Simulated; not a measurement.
Task: AlCo (CsCl type, Pm-3m) is relaxed with PBEsol (plane waves, PAW). What lattice parameters of the conventional cell result?

Result: a = 2.823 Å.

Measured, for comparison: a (Å) 2.861 [room temperature; as given in arXiv:1910.09660] against 2.823. The calculation is for a static lattice.

The PBEsol relaxation kept the symmetry of its start; of distortions, only those at the zone centre were tested. The workflow began spin-polarised and lost its moments.

Potentials: the later of the program's two PAW sets.
